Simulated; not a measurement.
# NH₃ (triplet): correlated methods under varied settings at distance H1–H2 along a hydrogen transfer = 1.121 Å

Aim: run NH₃ (triplet) at one geometry under a spread of methods and options, and see what each costs and gives.

Computed with an electronic-structure code, Gaussian basis. Level: the settings change from run to run.

6 further runs of the same task are left out: 6 that didn't finish.

**1. The system**

The geometry derives from fragments relaxed apart (PBE0/def2-TZVP) and kept rigid, so it is no stationary point. A hydrogen atom is moved between rigid fragments.

4 atoms, charge 0, spin multiplicity 3.

Atoms are counted from 1 here; the program's logs count them from 0.

Bond lengths: H2–N3 1.190 Å, N3–H4 1.040 Å. Angles: H2–N3–H4 105.0°.

As a file:

```xyz
4
H3N
H    -2.1197    0.0594    0.0000
H    -0.9987    0.0594    0.0000
N     0.1913    0.0594    0.0000
H     0.4604   -0.9448    0.0000
```

**2. BCCD on UHF/aug-cc-pVDZ**

Contents of in.yaml:

```yaml
crystal:
  periodic: [false, false, false]
  atoms:
    - {symbol: H, position_ang: [-2.119721, 0.059434, 0.000000]}
    - {symbol: H, position_ang: [-0.998721, 0.059434, 0.000000]}
    - {symbol: N, position_ang: [0.191279, 0.059434, 0.000000]}
    - {symbol: H, position_ang: [0.460361, -0.944792, 0.000000]}
basis:
  gaussian: {orbitals: aug-cc-pVDZ}
magnetization: {spin_polarized: true, initial_magnetization: 2}
correlation: {method: bccd, electrons: all}
scf: {lower_state_search: full}
```

Command:

```
$ dft run in.yaml --threads 1 --pin off --events-out ev --progress --plain --max-ram 2393MiB
```

The log of the run, shortened:

```text
Functional definition: HF
  name "HF"
  cite "Fock, Z. Phys. 61, 126 (1930) doi:10.1007/BF01340294"
  parent pbe
[...]
481 factors; integrals over basis functions are off by at most 1.2e-3 eV
[...]
mean field -1525.17924350 eV, -56.0493033949 hartree, gradient 6.7e-6 eV, S^2 2.056848; 6 other end points of the search recorded, 0 dependent functions left out
determinant -1525.17924350 eV, -56.0493033949 hartree, with singles and doubles -1530.27746367 eV, -56.2366595304 hartree
determinant -1522.60074587 eV, -55.9545453549 hartree, with singles and doubles -1527.75292438 eV, -56.1438844227 hartree
reference -1525.17924350 eV, -56.0493033949 hartree; 6, 4 occupied and 44, 46 virtual orbitals, 481 factors
second order -4.40840244 eV of doubles, -0.00000000 eV of singles
cycle   1  -5.08323455 eV  change   -2.3e-1 eV  update   2.2e-2
[...]
cycle  11  -5.09840464 eV  change   -2.1e-6 eV  update   5.5e-6
Total energy: -1530.27764814 eV, -56.2366663098 hartree
```

It took 1.6 s on 1 thread of Arm Neoverse V2, shared host.

From the report: ⟨S²⟩ of the determinant 2.057 (pure triplet: 2.00); correlation -5.0984 eV; largest double amplitude 0.03.

**3. BCCD(T) on UHF/def2-TZVP**

Changes to in.yaml since step 2:

```diff
@@ -8,5 +8,6 @@
 basis:
-  gaussian: {orbitals: aug-cc-pVDZ}
+  gaussian: {orbitals: def2-TZVP}
 magnetization: {spin_polarized: true, initial_magnetization: 2}
-correlation: {method: bccd, electrons: all}
-scf: {lower_state_search: full}
+correlation: {method: bccd_t, electrons: outside_noble_gas}
+accuracy: high
+output: {forces: true}
```

The command is unchanged.

The log of the run, shortened:

```text
Functional definition: HF
  name "HF"
  cite "Fock, Z. Phys. 61, 126 (1930) doi:10.1007/BF01340294"
  parent pbe
[...]
770 factors; integrals over basis functions are off by at most 3.8e-9 eV
[...]
mean field -1525.49521458 eV, -56.0609151179 hartree, gradient 5.4e-8 eV, S^2 2.058185; 1 other end points of the search recorded, 0 dependent functions left out
determinant -1525.49521458 eV, -56.0609151179 hartree, with singles and doubles -1531.13867965 eV, -56.2683086340 hartree
determinant -1522.90435968 eV, -55.9657029566 hartree, with singles and doubles -1528.60924737 eV, -56.1753537124 hartree
1 core orbitals not correlated: weight in the atoms' cores, before any rotation towards them, 1.000 or more for the frozen orbitals, at most 0.000 for the correlated occupied ones
reference -1525.49521458 eV, -56.0609151179 hartree; 5, 3 occupied and 43, 45 virtual orbitals, 770 factors
second order -4.95955625 eV of doubles, -0.00000000 eV of singles
cycle   1  -5.59289248 eV  change   -4.4e-1 eV  update   1.7e-2
[...]
cycle  23  -5.60648852 eV  change   3.3e-10 eV  update  4.3e-10
perturbative correction -0.17848171 eV, -0.0065590820 hartree
[...]
Total energy: -1531.28018480 eV, -56.2735088526 hartree
Atom 0 at    -2.119721     0.059434     0.000000 Å, force     0.193669    -0.090695    -0.000000 eV/Å
Atom 1 at    -0.998721     0.059434     0.000000 Å, force     1.036568    -0.106366     0.000000 eV/Å
Atom 2 at     0.191279     0.059434     0.000000 Å, force    -0.869414     0.099779    -0.000000 eV/Å
Atom 3 at     0.460361    -0.944792     0.000000 Å, force    -0.360823     0.097282     0.000000 eV/Å
Dipole moment:    -0.102359    -0.311836     0.000000 e Å
```

It took 9.5 s on 1 thread of Arm Neoverse V2, shared host; peak memory 0.37 GiB.

From the report: ⟨S²⟩ of the determinant 2.058 (pure triplet: 2.00); correlation -5.7850 eV; largest double amplitude 0.05.

**4. CCSDT/cc-pVDZ**

Changes to in.yaml since step 3:

```diff
@@ -8,6 +8,6 @@
 basis:
-  gaussian: {orbitals: def2-TZVP}
-magnetization: {spin_polarized: true, initial_magnetization: 2}
-correlation: {method: bccd_t, electrons: outside_noble_gas}
-accuracy: high
+  gaussian: {orbitals: cc-pVDZ}
+magnetization: {spin_polarized: false, initial_magnetization: 2}
+hamiltonian: {xc: {name: B3LYP}}
+correlation: {method: ccsdt, electrons: outside_noble_gas}
 output: {forces: true}
```

Launched as before.

The log of the run, shortened:

```text
Functional definition: B3LYP
  name "B3LYP"
  cite "Stephens, Devlin, Chabalowski & Frisch, J. Phys. Chem. 98, 11623 (1994) doi:10.1021/j100096a001"
  cite "Becke, Phys. Rev. A 38, 3098 (1988) doi:10.1103/PhysRevA.38.3098"
  cite "Lee, Yang & Parr, Phys. Rev. B 37, 785 (1988) doi:10.1103/PhysRevB.37.785"
  cite "Vosko, Wilk & Nusair, Can. J. Phys. 58, 1200 (1980) doi:10.1139/p80-159"
[...]
499 factors; integrals over basis functions are off by at most 2.4e-7 eV
[...]
mean field -1534.00141853 eV, -56.3735123475 hartree, gradient 1.7e-6 eV, S^2 2.000000; 0 other end points of the search recorded, 0 dependent functions left out
1 core orbitals not correlated: weight in the atoms' cores, before any rotation towards them, 1.000 or more for the frozen orbitals, at most 0.000 for the correlated occupied ones
reference -1524.34032272 eV, -56.0184736250 hartree; 5, 3 occupied and 23, 25 virtual orbitals, 499 factors
second order -4.51732546 eV of doubles, -0.36261013 eV of singles
cycle   1  -5.19305138 eV  change   -3.1e-1 eV  update   5.1e-2
[...]
cycle  15  -5.49830474 eV  change   -3.3e-7 eV  update   6.1e-7
[...]
Total energy: -1529.83862746 eV, -56.2205325973 hartree
Atom 0 at    -2.119721     0.059434     0.000000 Å, force     0.261527    -0.130865    -0.000000 eV/Å
Atom 1 at    -0.998721     0.059434     0.000000 Å, force     0.641787    -0.121231     0.000000 eV/Å
Atom 2 at     0.191279     0.059434     0.000000 Å, force    -0.554434     0.610132    -0.000000 eV/Å
Atom 3 at     0.460361    -0.944792     0.000000 Å, force    -0.348880    -0.358036     0.000000 eV/Å
Dipole moment:    -0.040488    -0.293878     0.000000 e Å
```

Wall time 12 s (1 thread of Arm Neoverse V2, shared host); peak memory 0.28 GiB.

From the report: correlation -5.4983 eV; T1 0.028; largest double amplitude 0.06. The orbitals are Kohn-Sham ones, so correlation energy and T1 don't compare with those on Hartree-Fock orbitals.

**5. CCSDT(Q)/B on ROHF/def2-mTZVP**

Changes to in.yaml since step 4:

```diff
@@ -8,6 +8,6 @@
 basis:
-  gaussian: {orbitals: cc-pVDZ}
+  gaussian: {orbitals: def2-mTZVP}
 magnetization: {spin_polarized: false, initial_magnetization: 2}
-hamiltonian: {xc: {name: B3LYP}}
-correlation: {method: ccsdt, electrons: outside_noble_gas}
+correlation: {method: ccsdt_q_b, electrons: outside_noble_gas}
+scf: {lower_state_search: light}
 output: {forces: true}
```

Launched as before.

The log of the run, shortened:

```text
Functional definition: HF
  name "HF"
  cite "Fock, Z. Phys. 61, 126 (1930) doi:10.1007/BF01340294"
  parent pbe
[...]
432 factors; integrals over basis functions are off by at most 2.1e-7 eV
[...]
mean field -1524.84548583 eV, -56.0370380269 hartree, gradient 2.0e-6 eV, S^2 2.000000; 1 other end points of the search recorded, 0 dependent functions left out
[...]
determinant -1524.84548583 eV, -56.0370380269 hartree, with singles and doubles -1529.84227067 eV, -56.2206664826 hartree
determinant -1522.39272298 eV, -55.9469006547 hartree, with singles and doubles -1527.25055900 eV, -56.1254228358 hartree
1 core orbitals not correlated: weight in the atoms' cores, before any rotation towards them, 1.000 or more for the frozen orbitals, at most 0.000 for the correlated occupied ones
reference -1524.84548583 eV, -56.0370380269 hartree; 5, 3 occupied and 22, 24 virtual orbitals, 432 factors
second order -4.19506847 eV of doubles, -0.18265018 eV of singles
cycle   1  -4.74317799 eV  change   -3.6e-1 eV  update   5.8e-2
[...]
cycle  18  -5.12473095 eV  change   -2.1e-7 eV  update   1.8e-7
perturbative correction -0.00693195 eV, -0.0002547445 hartree
[...]
Total energy: -1529.97714874 eV, -56.2256231603 hartree
Atom 0 at    -2.119721     0.059434     0.000000 Å, force    -0.097989    -0.077342    -0.000000 eV/Å
Atom 1 at    -0.998721     0.059434     0.000000 Å, force     1.162329    -0.096426     0.000000 eV/Å
Atom 2 at     0.191279     0.059434     0.000000 Å, force    -0.800708     0.280573    -0.000000 eV/Å
Atom 3 at     0.460361    -0.944792     0.000000 Å, force    -0.263632    -0.106805    -0.000000 eV/Å
Dipole moment:    -0.108247    -0.342126    -0.000000 e Å
```

Run time: 23 s. Hardware: 1 thread of Arm Neoverse V2, shared host; peak memory 0.41 GiB.

From the report: correlation -5.1317 eV; T1 0.039; largest double amplitude 0.05.

**6. The runs in one table**

```csv
level,correlated,functions,energy (eV),time
BCCD on UHF/aug-cc-pVDZ,all,50,-1530.2776,1.6 s
BCCD(T) on UHF/def2-TZVP,outside noble gas,49,-1531.2802,9.5 s
CCSDT/cc-pVDZ (on B3LYP orbitals),outside noble gas,29,-1529.8386,12 s
CCSDT(Q)/B on ROHF/def2-mTZVP,outside noble gas,28,-1529.9771,23 s
```

**7. Summary of results**

| quantity | value |
| --- | --- |
| runs | 4 |
| quickest | BCCD on UHF/aug-cc-pVDZ, 1.6 s |
| slowest | CCSDT(Q)/B on ROHF/def2-mTZVP, 23 s |

In words: Total energies in different bases, with other cores or another treatment of relativity can't be set against each other. CCSDT(Q)/B on ROHF/def2-mTZVP took 14 times as long as BCCD on UHF/aug-cc-pVDZ; the jobs differ in more than the method.
